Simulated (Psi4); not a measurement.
# C3H6O (acetone) at TPSSh/cc-pVDZ

Aim: the vertical ionisation energy of C3H6O (acetone) at TPSSh/cc-pVDZ, from 2 runs. 

The calculation is run with Psi4 1.11.

2 further runs of the same task are left out: 2 set aside as unsound or not needed.

**Experimental background.**

NIST CCCBDB quotes, for the gas: dipole moment 2.88 D.

The runs below are set against these values where they give the same quantity.

**1. The system as given**

C3H6O: 10 atoms, total charge 0, spin state singlet. SMILES: `CC(C)=O`. The shape is that of a PBE0-D4/def2-TZVP optimisation.

Bond lengths: C1–C2 1.506 Å, C2–C3 1.506 Å, C2–O4 1.206 Å, C1–H5 1.093 Å, C1–H6 1.094 Å, C1–H7 1.088 Å, C3–H8 1.094 Å, C3–H9 1.088 Å, C3–H10 1.093 Å. Some angles: C1–C2–C3 116.4°, C1–C2–O4 121.8°, C3–C2–O4 121.8°, C2–C1–H5 110.6°, C2–C1–H6 109.7°, C2–C1–H7 110.1°, C2–C3–H8 109.7°, C2–C3–H9 110.1°, C2–C3–H10 110.6°, H5–C1–H6 106.8°.

**2. Energy and gradient at TPSSh/cc-pVDZ**

Contents of c3h6o.xyz:

```xyz
10
C3H6O
C     -0.763500     0.843700    -0.605500
C      0.498000     0.046700    -0.400600
C      0.525100    -0.866200     0.797100
O      1.435000     0.134800    -1.154100
H     -1.637300     0.186500    -0.611300
H     -0.898500     1.540800     0.227000
H     -0.707800     1.399400    -1.539600
H     -0.233900    -1.646100     0.683600
H      1.506700    -1.325600     0.895800
H      0.276100    -0.314000     1.707400
```

Contents of c3h6o.py:

```python
import psi4

psi4.set_memory(1600000000)
psi4.set_num_threads(1)
psi4.core.set_output_file('output.dat', False)

with open('c3h6o.xyz') as f:
    atoms = ''.join(f.readlines()[2:])
molecule = psi4.geometry('0 1\n' + atoms + 'symmetry c1')

psi4.set_options({
    'basis': 'cc-pVDZ',
    'puream': True,
    'e_convergence': 1e-09,
    'd_convergence': 1e-08,
    'scf_type': 'pk',
    'dft_radial_points': 99,
    'dft_spherical_points': 590,
})

e_tot, wfn = psi4.gradient('TPSSH', return_wfn=True)
psi4.oeprop(wfn, 'DIPOLE', 'MAYER_INDICES', 'LOWDIN_CHARGES')
print('gradient / Eh bohr^-1')
print(e_tot.np.round(6))
print(f'energy = {wfn.energy():.10f} Eh')
for k, v in sorted(psi4.core.scalar_variables().items()):
    print(f'{k:45s} {v:18.10f}')
```

On the command line:

```bash
$ python c3h6o.py
```

output.dat:

```text
[...]
  Running in c1 symmetry.
[...]
  Nuclear repulsion =  119.918713603368218
[...]
  Multiplicity = 1
[...]
  Nalpha       = 16
  Nbeta        = 16
[...]
    Number of basis functions: 86
[...]
   @RKS iter   1:  -192.84418080770783   -2.69325e-01   9.43703e-03 ADIIS/DIIS
[...]
   @RKS iter  10:  -193.17519148133107   -4.14957e-11   9.02386e-09 DIIS
[...]
    Orbital Energies [Eh]
    ---------------------
    Doubly Occupied:
       1A    -19.048805     2A    -10.204711     3A    -10.128113
       4A    -10.128097     5A     -1.016283     6A     -0.750593
       7A     -0.692164     8A     -0.511964     9A     -0.442434
      10A     -0.439744    11A     -0.430090    12A     -0.386218
      13A     -0.372684    14A     -0.361170    15A     -0.331349
      16A     -0.222205
[...]
  @RKS Final Energy:  -193.17519148133107
   => Energetics <=
    Nuclear Repulsion Energy =            119.9187136033682179
    One-Electron Energy =                -498.4089915791521435
    Two-Electron Energy =                 209.8713663845790336
    DFT Exchange-Correlation Energy =     -24.5562798901261914
    Empirical Dispersion Energy =           0.0000000000000000
    VV10 Nonlocal Energy =                  0.0000000000000000
    Total Energy =                       -193.1751914813310691
[...]
  -Total Gradient:
     Atom            X                  Y                   Z
    ------   -----------------  -----------------  -----------------
       1        0.001347863102    -0.000575232485     0.000142098033
       2        0.010703510315     0.001007986968    -0.008621179675
       3        0.000117850966     0.000676376623    -0.001301068856
       4       -0.018102826677    -0.001696575232     0.014559140874
       5        0.005365831834     0.003563665181     0.000142070309
       6        0.001055695215    -0.004213396032    -0.004701757482
       7       -0.000462599515    -0.003189436159     0.005382999196
       8        0.004312445925     0.004716280592     0.000377870548
       9       -0.005719280201     0.002633129270    -0.000425577910
      10        0.001375340836    -0.002923400503    -0.005549598487
[...]
 Multipole Moments:
 ------------------------------------------------------------------------------------
     Multipole            Electronic (a.u.)      Nuclear  (a.u.)        Total (a.u.)
 ------------------------------------------------------------------------------------
 L = 1.  Multiply by 2.5417464519 to convert [e a0] to [Debye]
 Dipole X            :          3.1285857           -3.9445644           -0.8159787
 Dipole Y            :          0.2936153           -0.3701609           -0.0765456
 Dipole Z            :         -2.5162694            3.1726176            0.6563482
 Magnitude           :                                                    1.0499874
[...]
```

The script printed:

```text
gradient / Eh bohr^-1
[[ 0.001348 -0.000575  0.000142]
 [ 0.010704  0.001008 -0.008621]
 [ 0.000118  0.000676 -0.001301]
 [-0.018103 -0.001697  0.014559]
 [ 0.005366  0.003564  0.000142]
 [ 0.001056 -0.004213 -0.004702]
 [-0.000463 -0.003189  0.005383]
 [ 0.004312  0.004716  0.000378]
 [-0.005719  0.002633 -0.000426]
 [ 0.001375 -0.002923 -0.00555 ]]
energy = -193.1751914813 Eh
CURRENT ENERGY                                   -193.1751914813
CURRENT REFERENCE ENERGY                         -193.1751914813
DD SOLVATION ENERGY                                 0.0000000000
DFT FUNCTIONAL TOTAL ENERGY                      -193.1751914813
DFT TOTAL ENERGY                                 -193.1751914813
DFT VV10 ENERGY                                     0.0000000000
DFT XC ENERGY                                     -24.5562798901
GRID ELECTRONS ALPHA                               15.9999999627
GRID ELECTRONS BETA                                15.9999999627
GRID ELECTRONS TOTAL                               31.9999999254
NUCLEAR REPULSION ENERGY                          119.9187136034
ONE-ELECTRON ENERGY                              -498.4089915792
PCM POLARIZATION ENERGY                             0.0000000000
PE ENERGY                                           0.0000000000
SCF ITERATION ENERGY                             -193.1751914813
SCF ITERATIONS                                     10.0000000000
SCF TOTAL ENERGY                                 -193.1751914813
TWO-ELECTRON ENERGY                               209.8713663846
XC GRID RADIAL POINTS                              99.0000000000
XC GRID SPHERICAL POINTS                          590.0000000000
XC GRID TOTAL POINTS                           549779.0000000000
```

It took 39 s on 1 thread of Intel Xeon 6975P-C (Granite Rapids), shared host; peak memory 1 GiB.

**3. The doublet cation**

Contents of input.json:

```json
{
  "schema_name": "qcschema_input",
  "schema_version": 1,
  "molecule": {
    "schema_name": "qcschema_molecule",
    "schema_version": 2,
    "symbols": ["C", "C", "C", "O", "H", "H", "H", "H", "H", "H"],
    "geometry": [-1.4428059, 1.59436193, -1.14422917, 0.94108361, 0.08825021, -0.75702429, 0.99229519, -1.63688077, 1.50630069, 2.71175699, 0.25473508, -2.18093292, -3.09404858, 0.35243392, -1.15518958, -1.69791892, 2.91169001, 0.42896783, -1.33754815, 2.64448274, -2.90942234, -0.44200694, -3.11067817, 1.29181678, 2.84725035, -2.50502095, 1.69281666, 0.52175338, -0.593374, 3.22651839],
    "molecular_charge": 1,
    "molecular_multiplicity": 2,
    "fix_symmetry": "c1"
  },
  "driver": "gradient",
  "model": {
    "method": "tpssh",
    "basis": "cc-pVDZ"
  },
  "keywords": {
    "reference": "uks",
    "puream": true,
    "e_convergence": 1e-09,
    "d_convergence": 1e-08,
    "scf_type": "pk",
    "dft_radial_points": 99,
    "dft_spherical_points": 590,
    "maxiter": 200,
    "scf_properties": ["MAYER_INDICES", "WIBERG_LOWDIN_INDICES", "DIPOLE"]
  }
}
```

On the command line:

```bash
$ psi4 --qcschema input.json -n 1 --memory 1600MB
```

stdout, shortened:

```text
[...]
  Running in c1 symmetry.
[...]
  Nuclear repulsion =  119.918713671535627
[...]
  Multiplicity = 2
[...]
  Nalpha       = 16
  Nbeta        = 15
[...]
    Number of basis functions: 86
[...]
   @UKS iter   1:  -192.61648696183812   -4.16311e-02   7.63082e-03 DIIS/ADIIS
[...]
   @UKS iter  14:  -192.83457683483886   -8.24230e-13   2.35999e-09 DIIS
[...]
   @S^2 Observed:                7.555333764E-01
[...]
  @UKS Final Energy:  -192.83457683483886
   => Energetics <=
    Nuclear Repulsion Energy =            119.9187136715356274
    One-Electron Energy =                -489.4205510147590985
    Two-Electron Energy =                 200.8886691078457716
    DFT Exchange-Correlation Energy =     -24.2214085994611352
    Empirical Dispersion Energy =           0.0000000000000000
    VV10 Nonlocal Energy =                  0.0000000000000000
    Total Energy =                       -192.8345768348388560
[...]
 Multipole Moments:
 ------------------------------------------------------------------------------------
     Multipole            Electronic (a.u.)      Nuclear  (a.u.)        Total (a.u.)
 ------------------------------------------------------------------------------------
 L = 1.  Multiply by 2.5417464519 to convert [e a0] to [Debye]
 Dipole X            :          3.1894900           -3.9445644           -0.7550744
 Dipole Y            :          0.2994216           -0.3701609           -0.0707392
 Dipole Z            :         -2.5651702            3.1726176            0.6074474
 Magnitude           :                                                    0.9716655
[...]
  -Total Gradient:
     Atom            X                  Y                   Z
    ------   -----------------  -----------------  -----------------
       1        0.007651127928    -0.013465487996     0.014409459378
       2        0.016706046979     0.001563605245    -0.013452943356
       3       -0.013890091340     0.012857155047    -0.009360976392
       4       -0.006327645404    -0.000588775145     0.005087683533
       5        0.000078668828     0.009347470991    -0.000337012760
       6       -0.005632030525    -0.002241272761    -0.007245137241
       7       -0.000181063972    -0.003224500307     0.005128982637
       8        0.005618306764     0.002230935082     0.007252295112
       9       -0.005418197118     0.002721325545    -0.000639471171
      10        0.001392871501    -0.009200649567    -0.000841239643
[...]
```

Run time: 74 s. Hardware: 1 thread of Intel Xeon 6975P-C (Granite Rapids), shared host; peak memory 1 GiB.

**4. What came out**

At TPSSh/cc-pVDZ:

| quantity | value |
| --- | --- |
| singlet C3H6O: total energy | -193.17519 Eh |
| singlet C3H6O: dipole moment | 2.67 D |
| singlet C3H6O: HOMO energy | -6.05 eV |
| singlet C3H6O: LUMO energy | -0.60 eV |
| singlet C3H6O: HOMO–LUMO gap | 5.44 eV |
| singlet C3H6O: largest force on an atom | 1.198 eV/Å |
| doublet cation: total energy | -192.83458 Eh |
| doublet cation: HOMO energy (highest over α and β) | -15.64 eV |
| doublet cation: LUMO energy (lowest over α and β) | -12.43 eV |
| doublet cation: ⟨S²⟩ | 0.756 |
| doublet cation: largest force on an atom | 1.106 eV/Å |
| vertical ionisation energy (to the doublet cation) | 9.269 eV |

**Reading.** Removing an electron at fixed nuclei costs 9.27 eV (894 kJ/mol). The largest force (singlet C3H6O) is 1.20 eV/Å: the shape isn't a stationary point for this species at this level. −ε(HOMO) before ionisation, 6.05 eV, is 3.22 eV below this ionisation energy. At TPSSh/cc-pVDZ: The measured dipole moment is 2.88 D (NIST CCCBDB); the computed value is 0.21 D (7 %) too low.
